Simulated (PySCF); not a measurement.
**TPSS/def2-TZVP run of CH4O (methanol)**

Aim: the energy change on altering one bond length of CH4O (methanol) at TPSS/def2-TZVP, from 2 runs. 

The calculation is run with PySCF 2.14.0.

1 further run of the same task is left out (set aside as unsound or not needed).

**Experimental background.**

From NIST CCCBDB, for the gas: dipole moment 1.7 D.

How close the calculation comes is told below.

## Step 1: Starting point

CH4O has 6 atoms, charge 0, and is taken as a singlet. As SMILES, `CO`. Geometry: relaxed at PBE0-D4/def2-TZVP.

Bond lengths: C1–O2 1.409 Å, C1–H3 1.090 Å, C1–H4 1.097 Å, C1–H5 1.097 Å, O2–H6 0.959 Å. Angles: C1–O2–H6 108.5°, O2–C1–H3 107.0°, O2–C1–H4 112.4°, O2–C1–H5 112.4°, H3–C1–H4 108.1°, H3–C1–H5 108.1°, H4–C1–H5 108.6°.

## Step 2: The energy at TPSS/def2-TZVP

run.py reads:

```python
from pyscf import gto, dft

mol = gto.M(
    atom='''
C     -0.167052    -0.391929    -0.520997
O     -0.311805     0.598098     1.946607
H     -1.634046    -1.830011    -0.682002
H      1.660691    -1.291817    -0.905557
H     -0.515328     1.047664    -1.971740
H      0.967729     1.867994     2.133690
''',
    max_memory=1860,
    basis='def2-tzvp',
    spin=0,
    verbose=3,
    unit='bohr',
)

mf = dft.RKS(mol)
mf.xc = 'tpss'
mf.grids.level = 5
mf.conv_tol = 1e-10
mf.kernel()
if not mf.converged:
    mf = mf.newton().run(mf.mo_coeff, mf.mo_occ)

e_final = mf.e_tot
print('Final energy', e_final)
```

Command:

```bash
$ OMP_NUM_THREADS=1 python run.py
```

What it wrote:

```text
converged SCF energy = -115.785064954393
Final energy -115.78506495439328
```

Run time: 24 s. Hardware: 1 thread of Intel Xeon at 2.70GHz, shared host; peak memory 0.47 GiB.

## Step 3: The distorted shape, same level

run.py reads:

```python
from pyscf import gto, dft

mol = gto.M(
    atom=[
    ('C', (-0.291520, -0.408990, -0.305399)),
    ('O', (-0.368120, 0.114910, 1.000401)),
    ('H', (-1.067820, -1.169990, -0.390599)),
    ('H', (0.675680, -0.885190, -0.508899)),
    ('H', (-0.475820, 0.352810, -1.073099)),
    ('H', (0.512100, 0.988500, 1.129100)),
],
    basis='def2-tzvp',
    max_memory=1860,
    verbose=3,
    spin=0,
)

mf = dft.RKS(mol, xc='tpss')
mf.grids.level = 5
mf.conv_tol = 1e-10
mf.kernel()
if not mf.converged:
    mf = mf.newton().run(mf.mo_coeff, mf.mo_occ)

e_tot = mf.e_tot
print('E(%s) = %.9f' % ('TPSS', e_tot))
```

Command:

```bash
$ OMP_NUM_THREADS=1 python run.py
```

What it wrote:

```text
converged SCF energy = -115.746974038615
E(TPSS) = -115.746974039
```

Wall time 24 s (1 thread of Intel Xeon at 2.70GHz, shared host); peak memory 0.47 GiB.

## Step 4: Results

Level: TPSS/def2-TZVP.

```
                                                         quantity          value
                                        first shape: total energy  -115.78506 Eh
                                       first shape: dipole moment         1.62 D
                                         first shape: HOMO energy       -6.29 eV
                                         first shape: LUMO energy        0.49 eV
                                       first shape: HOMO–LUMO gap        6.78 eV
                                    distorted shape: total energy  -115.74697 Eh
                                   distorted shape: dipole moment         1.65 D
                                     distorted shape: HOMO energy       -6.12 eV
                                     distorted shape: LUMO energy       -1.30 eV
                                   distorted shape: HOMO–LUMO gap        4.82 eV
energy change with the O2–H6 bond stretched from 0.959 to 1.247 Å       1.037 eV
```

**Reading.** With the O2–H6 bond stretched from 0.959 to 1.247 Å the energy rises by 1.04 eV (24 kcal/mol). The first shape isn't relaxed at this level, so the change isn't measured from a minimum. The measured dipole moment is 1.70 D (NIST CCCBDB); the computed value is 0.08 D (5 %) too low. Mulliken charges (distorted shape) run from -0.43 on O2 to +0.27 on H6; they depend strongly on the basis.
